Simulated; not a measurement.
# Al₂H (doublet): correlated methods under varied settings at distance Al1–H3 = 5.455 Å

Aim: run Al₂H (doublet) at one geometry under a spread of methods and options, and see what each costs and gives.

Method: the settings change from run to run; program: unnamed code, Gaussian basis.

15 further runs of the same task are left out: 13 that didn't finish, 2 set aside as unsound or not needed.

## Step 1: The geometry

The geometry derives from a PBE0/def2-TZVP stationary point (not a proven minimum). One bond is set to the value named and the two fragments are kept rigid.

3 atoms, charge 0, spin multiplicity 2.

Atoms are counted from 1 here; the program's logs count them from 0.

Bond lengths: Al1–Al2 2.677 Å.

Coordinates:

```xyz
3

Al    0.00000    0.00000   -0.92602
Al    0.00000    0.00000   -3.60296
H     0.00000    0.00000    4.52898
```

## Step 2: HF/cc-pVDZ

File in.yaml:

```yaml
crystal:
  periodic: [false, false, false]
  atoms:
    - {symbol: Al, position_ang: [0.000000, 0.000000, -0.926021]}
    - {symbol: Al, position_ang: [0.000000, 0.000000, -3.602959]}
    - {symbol: H, position_ang: [0.000000, 0.000000, 4.528979]}
basis:
  gaussian: {orbitals: cc-pVDZ}
magnetization: {spin_polarized: true, initial_magnetization: 1}
hamiltonian: {xc: hf}
accuracy: high
scf: {lower_state_search: off}
output: {orbitals: {seedname: orbitals}}
```

Started as:

```sh
$ dft run in.yaml --threads 1 --pin off --events-out ev --progress --plain --max-ram 2393MiB
```

The program printed:

```text
Functional definition: HF
  name "HF"
  cite "Fock, Z. Phys. 61, 126 (1930) doi:10.1007/BF01340294"
  parent pbe
  exchange = exact_x
  correlation = 0
these checks for a lower state are left out or cut short: stability, starts, cluster_reference, orbital_swaps, neighbouring_geometries, increment
766 factors; integrals over basis functions are off by at most 3.0e-9 eV
mean field evaluation 1: about -13171.7282 eV, gradient 8.2e0 eV
mean field evaluation 2: about -13171.7323 eV, gradient 8.2e0 eV
mean field evaluation 4: about -13172.2077 eV, gradient 6.3e0 eV
mean field evaluation 8: about -13174.0372 eV, gradient 1.9e0 eV
mean field evaluation 16: about -13177.7440 eV, gradient 4.5e-2 eV
mean field -13177.74672193 eV, -484.2732598332 hartree, gradient 2.8e-8 eV, S^2 1.784251; 0 other end points of the search recorded, 0 dependent functions left out
reference -13177.74672193 eV, -484.2732598332 hartree; 14, 13 occupied and 27, 28 virtual orbitals, 766 factors
Total energy: -13177.74672193 eV, -484.2732598332 hartree
Checks for a lower state left out: stability, starts, cluster_reference, orbital_swaps, neighbouring_geometries, increment
```

It took 0.39 s on 1 thread of Intel Xeon Platinum 8488C, shared host.

From the report: ⟨S²⟩ of the determinant 1.784 (pure doublet: 0.75). The determinant is far from a pure spin state, so its energy mixes those of several spin states (harmless only where they are near-degenerate, as at dissociation).

## Step 3: CCSDT/def2-SVP

File in.yaml:

```yaml
crystal:
  periodic: [false, false, false]
  atoms:
    - {symbol: Al, position_ang: [0.000000, 0.000000, -0.926021]}
    - {symbol: Al, position_ang: [0.000000, 0.000000, -3.602959]}
    - {symbol: H, position_ang: [0.000000, 0.000000, 4.528979]}
basis:
  gaussian: {orbitals: def2-SVP}
magnetization: {spin_polarized: true, initial_magnetization: 1}
hamiltonian: {xc: {name: PBE0}}
correlation: {method: ccsdt, electrons: outside_noble_gas}
```

Same command.

The program printed, cut to the lines that bear on the results:

```text
Functional definition: PBE0
  name "PBE0"
  cite "Adamo & Barone, J. Chem. Phys. 110, 6158 (1999) doi:10.1063/1.478522"
  cite "Perdew, Burke & Ernzerhof, Phys. Rev. Lett. 77, 3865 (1996) doi:10.1103/PhysRevLett.77.3865"
  parent pbe
[...]
591 factors; integrals over basis functions are off by at most 2.3e-7 eV
[...]
mean field -13194.38308027 eV, -484.8846347258 hartree, gradient 8.1e-7 eV, S^2 1.757025; 28 other end points of the search recorded, 0 dependent functions left out
10 core orbitals not correlated: weight in the atoms' cores, before any rotation towards them, 1.000 or more for the frozen orbitals, at most 0.000 for the correlated occupied ones
reference -13173.01196414 eV, -484.0992606941 hartree; 4, 3 occupied and 27, 28 virtual orbitals, 591 factors
second order -2.16031295 eV of doubles, -0.06859248 eV of singles
cycle   1  -2.66939688 eV  change   -4.4e-1 eV  update   8.7e-2
[...]
cycle  40  -3.06339716 eV  change    1.2e-7 eV  update   8.1e-7
Total energy: -13176.07536130 eV, -484.2118384633 hartree
```

Run time: 19 s. Hardware: 1 thread of Intel Xeon Platinum 8488C, shared host.

From the report: ⟨S²⟩ of the determinant 1.757 (pure doublet: 0.75); correlation -3.0634 eV; T1 0.007; largest double amplitude 0.14. The determinant is far from a pure spin state, so its energy mixes those of several spin states (harmless only where they are near-degenerate, as at dissociation). The orbitals are Kohn-Sham ones, so correlation energy and T1 don't compare with those on Hartree-Fock orbitals.

## Step 4: CASSCF(3,5)/def2-mTZVP

File in.yaml:

```yaml
crystal:
  periodic: [false, false, false]
  atoms:
    - {symbol: Al, position_ang: [0.000000, 0.000000, -0.926021]}
    - {symbol: Al, position_ang: [0.000000, 0.000000, -3.602959]}
    - {symbol: H, position_ang: [0.000000, 0.000000, 4.528979]}
basis:
  gaussian: {orbitals: def2-mTZVP, fitting: {mean_field: def2-universal-jkfit}}
magnetization: {spin_polarized: false, initial_magnetization: 1}
correlation: {active_space: {window: {electrons: 3, orbitals: 5}}}
output: {forces: true}
```

Same command.

The program printed, cut to the lines that bear on the results:

```text
Functional definition: HF
  name "HF"
  cite "Fock, Z. Phys. 61, 126 (1930) doi:10.1007/BF01340294"
  parent pbe
[...]
274 factors; integrals over basis functions are off by at most 1.5e0 eV
[...]
mean field -13176.81082754 eV, -484.2388663490 hartree, gradient 1.1e-6 eV, S^2 0.750000; 11 other end points of the search recorded, 0 dependent functions left out
reference -13176.81082754 eV, -484.2388663490 hartree; 14, 13 occupied and 33, 34 virtual orbitals, 274 factors
state -13177.64694889 eV, -484.2695932417 hartree
[...]
Total energy: -13177.64694889 eV, -484.2695932417 hartree
Atom 0 at     0.000000     0.000000    -0.926021 Å, force     0.000000     0.000000     0.583230 eV/Å
Atom 1 at     0.000000     0.000000    -3.602959 Å, force    -0.000000    -0.000000    -0.581414 eV/Å
Atom 2 at     0.000000     0.000000     4.528979 Å, force     0.000000     0.000000    -0.001815 eV/Å
Dipole moment:    -0.000000     0.000000    -0.002486 e Å
```

Wall time 2 s (1 thread of Intel Xeon Platinum 8488C, shared host).

From the report: 50 determinants; active occupations 1.02, 0.98, 0.96, 0.02, 0.02.

## Step 5: BCCD on UHF/cc-pVDZ

File in.yaml:

```yaml
crystal:
  periodic: [false, false, false]
  atoms:
    - {symbol: Al, position_ang: [0.000000, 0.000000, -0.926021]}
    - {symbol: Al, position_ang: [0.000000, 0.000000, -3.602959]}
    - {symbol: H, position_ang: [0.000000, 0.000000, 4.528979]}
basis:
  gaussian: {orbitals: cc-pVDZ}
magnetization: {spin_polarized: true, initial_magnetization: 1}
correlation: {method: bccd, electrons: all, diis_vectors: 12}
accuracy: high
scf: {omitted_lower_state_checks: [cluster_reference]}
```

The command is unchanged.

The program printed, cut to the lines that bear on the results:

```text
Functional definition: HF
  name "HF"
  cite "Fock, Z. Phys. 61, 126 (1930) doi:10.1007/BF01340294"
  parent pbe
[...]
766 factors; integrals over basis functions are off by at most 3.0e-9 eV
[...]
mean field -13177.79693321 eV, -484.2751050639 hartree, gradient 5.4e-8 eV, S^2 1.960937; 23 other end points of the search recorded, 0 dependent functions left out
reference -13177.79693321 eV, -484.2751050639 hartree; 14, 13 occupied and 27, 28 virtual orbitals, 766 factors
second order -2.00187512 eV of doubles, -0.00000000 eV of singles
cycle   1  -2.53034736 eV  change   -5.3e-1 eV  update   9.4e-2
[...]
cycle  52  -2.92710265 eV  change  -9.4e-10 eV  update   1.7e-9
WARN: the results are in doubt because among natural orbitals full CI differs from the method by -0.198 eV
Total energy: -13180.72403586 eV, -484.3826741022 hartree
In doubt: among natural orbitals full CI differs from the method by -0.198 eV
Checks for a lower state left out: cluster_reference
```

Run time: 9 s. Hardware: 1 thread of Intel Xeon Platinum 8488C, shared host.

From the report: ⟨S²⟩ of the determinant 1.961 (pure doublet: 0.75); correlation -2.9271 eV; largest double amplitude 0.12. The determinant is far from a pure spin state, so its energy mixes those of several spin states (harmless only where they are near-degenerate, as at dissociation). Mind the lines of doubt at the end of the log.

## Step 6: CCSD on UHF/cc-pVDZ

Changes to in.yaml since step 5:

```diff
@@ -9,4 +9,3 @@
 magnetization: {spin_polarized: true, initial_magnetization: 1}
-correlation: {method: bccd, electrons: all, diis_vectors: 12}
+correlation: {method: ccsd, electrons: all}
 accuracy: high
-scf: {omitted_lower_state_checks: [cluster_reference]}
```

The command is unchanged.

The program printed, cut to the lines that bear on the results:

```text
Functional definition: HF
  name "HF"
  cite "Fock, Z. Phys. 61, 126 (1930) doi:10.1007/BF01340294"
  parent pbe
[...]
766 factors; integrals over basis functions are off by at most 3.0e-9 eV
[...]
mean field -13177.79693321 eV, -484.2751050639 hartree, gradient 5.4e-8 eV, S^2 1.960937; 39 other end points of the search recorded, 0 dependent functions left out
determinant -13177.79693321 eV, -484.2751050639 hartree, with singles and doubles -13180.72667718 eV, -484.3827711689 hartree
determinant -13177.74672193 eV, -484.2732598332 hartree, with singles and doubles -13180.93054785 eV, -484.3902632777 hartree
determinant -13177.68534583 eV, -484.2710043031 hartree, with singles and doubles -13180.73346522 eV, -484.3830206248 hartree
determinant -13177.68423689 eV, -484.2709635506 hartree, with singles and doubles -13180.73228706 eV, -484.3829773282 hartree
[...]
determinant -13177.68423689 eV, -484.2709635506 hartree, with singles and doubles -13180.73532330 eV, -484.3830889080 hartree
determinant -13177.37677375 eV, -484.2596644887 hartree, with singles and doubles -13180.75161935 eV, -484.3836877768 hartree
determinant -13177.37599934 eV, -484.2596360296 hartree, with singles and doubles -13180.75640311 eV, -484.3838635768 hartree
determinant -13177.19479257 eV, -484.2529768037 hartree, with singles and doubles -13180.50965186 eV, -484.3747956356 hartree
determinant -13177.11083613 eV, -484.2498914612 hartree, with singles and doubles -13180.55323378 eV, -484.3763972417 hartree
reference -13177.74672193 eV, -484.2732598332 hartree; 14, 13 occupied and 27, 28 virtual orbitals, 766 factors
second order -2.37153510 eV of doubles, -0.00000000 eV of singles
cycle   1  -3.18341899 eV  change   -1.6e-6 eV  update   5.2e-6
[...]
cycle  27  -3.18342094 eV  change   2.7e-10 eV  update   3.2e-9
Total energy: -13180.93014287 eV, -484.3902483951 hartree
```

It took 40 s on 1 thread of Intel Xeon Platinum 8488C, shared host.

From the report: ⟨S²⟩ of the determinant 1.784 (pure doublet: 0.75); correlation -3.1834 eV; T1 0.010; largest double amplitude 0.10. The determinant is far from a pure spin state, so its energy mixes those of several spin states (harmless only where they are near-degenerate, as at dissociation).

## Step 7: The runs in one table

 † marks a result that the program doubts.

```csv
level,correlated,functions,energy (eV),time
HF/cc-pVDZ,,41,-13177.7467,0.39 s
CCSDT/def2-SVP (on PBE0 orbitals),outside noble gas,41,-13176.0754,19 s
"CASSCF(3,5)/def2-mTZVP",,47,-13177.6469,2 s
BCCD on UHF/cc-pVDZ †,all,41,-13180.7240,9 s
CCSD on UHF/cc-pVDZ,all,41,-13180.9301,40 s
```

## Step 8: What came out

```
quantity                      value
    runs                          5
quickest         HF/cc-pVDZ, 0.39 s
 slowest  CCSD on UHF/cc-pVDZ, 40 s
```

What this shows: Total energies in different bases, with other cores or another treatment of relativity can't be set against each other. CCSD on UHF/cc-pVDZ took 103 times as long as HF/cc-pVDZ; the jobs differ in more than the method.
